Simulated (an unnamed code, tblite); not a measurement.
# 2H MoS2, band gap

Reference value: 1.23 eV (measured, room temperature, no zero-point or thermal correction, bulk 2H, our sources range from 1.23 to 1.29; as tabulated in Bastos et al. (2019), arXiv:1903.08112).

```json
[
 {"level (code)": "IPEA1-xTB (tblite)", "value (eV)": "1.29", "cell (Å³/atom)": "16.06"},
 {"level (code)": "LDA (unnamed code)", "value (eV)": "?", "cell (Å³/atom)": "16.99"},
 {"level (code)": "PBE+SOC (unnamed code)", "value (eV)": "?", "cell (Å³/atom)": "17.72"},
 {"level (code)": "PBEsol (unnamed code)", "value (eV)": "0.97", "cell (Å³/atom)": "17.92"},
 {"level (code)": "revPBE (unnamed code)", "value (eV)": "?", "cell (Å³/atom)": "26.38"},
 {"level (code)": "PBE-D3(BJ) (unnamed code)", "value (eV)": "?", "cell (Å³/atom)": "17.31"},
 {"level (code)": "PBEsol-D3(BJ) (unnamed code)", "value (eV)": "0.52", "cell (Å³/atom)": "16.33"},
 {"level (code)": "r²SCAN (unnamed code)", "value (eV)": "1.16", "cell (Å³/atom)": "19.01"},
 {"level (code)": "r²SCAN-D4 (unnamed code)", "value (eV)": "1.06", "cell (Å³/atom)": "18.16"},
 {"level (code)": "r²SCAN+rVV10 (unnamed code)", "value (eV)": "1.01", "cell (Å³/atom)": "18.07"},
 {"level (code)": "HSE06 (unnamed code)", "value (eV)": "1.99", "cell (Å³/atom)": "20.54"},
 {"level (code)": "PBE0 (unnamed code)", "value (eV)": "2.22", "cell (Å³/atom)": "19.01"}
]
```

What belongs in the gaps?


- LDA (unnamed code), value (eV): 0.71
- PBE+SOC (unnamed code), value (eV): 0.84 (indirect)
- revPBE (unnamed code), value (eV): 1.52
- PBE-D3(BJ) (unnamed code), value (eV): 0.77

Differences against the reference: IPEA1-xTB +0.06 eV, LDA -0.52 eV, PBE+SOC -0.39 eV, PBEsol -0.26 eV, revPBE +0.29 eV, PBE-D3(BJ) -0.46 eV, PBEsol-D3(BJ) -0.71 eV, r²SCAN -0.07 eV, r²SCAN-D4 -0.17 eV, r²SCAN+rVV10 -0.22 eV, HSE06 +0.76 eV, PBE0 +0.99 eV.

Leaving aside IPEA1-xTB (doubt noted below): Once the reference is moved by up to 0.15 eV (a margin picked here for doubts on the reference and the settings, and for temperature and zero-point motion) and values within 0.03 eV count as equal, the nearest can be r²SCAN (-0.07 eV), r²SCAN-D4 (-0.17 eV) or revPBE (+0.29 eV). By the same margin the farthest can be PBE0 (+0.99 eV) or PBEsol-D3(BJ) (-0.71 eV).

Computed values are for a static lattice; measured ones hold zero-point and thermal shifts unless a correction is named. Levels without +SOC have no spin–orbit coupling; where heavier elements are present it shifts gaps, mostly down, and can invert bands. The crystal itself was run without spin with LDA, PBEsol, revPBE, PBE-D3(BJ), PBEsol-D3(BJ), r²SCAN, r²SCAN-D4, r²SCAN+rVV10, HSE06, PBE0; a magnetic state was not tried in these runs. IPEA1-xTB: the cell has another shape than the first-principles one, perhaps another minimum in the same group. IPEA1-xTB, HSE06, PBE0: the gap is read on the k mesh or supercell of the run alone and can be too large. IPEA1-xTB: this parameter set was refitted to ionisation energies, not structures. LDA: LDA has no dispersion term either, though it tends to give short spacings of layers, chains or molecules. PBEsol, revPBE, r²SCAN, HSE06, PBE0: the cell comes from a level without a dispersion term, which matters for the spacing of layers, chains or molecules. revPBE, r²SCAN, HSE06, PBE0: the cell lies over 5 % above the measured volume, mostly through wider layer spacing, which raises the indirect gap of MoS2. With revPBE (26.38 against 17.72 Å³/atom measured) the layers are pulled far apart, so its gap is not that of the real bulk crystal and its nearness to the reference says little about the functional. Values are at the level's own equilibrium cell; PBE+SOC at the measured cell; PBE0 at the r²SCAN cell. Cutoffs and k meshes differ between the levels. The unnamed code's density-functional and Hartree–Fock values are scalar-relativistic unless marked +SOC, with PAW data made under PBE.

Differences are worked out from the printed values.
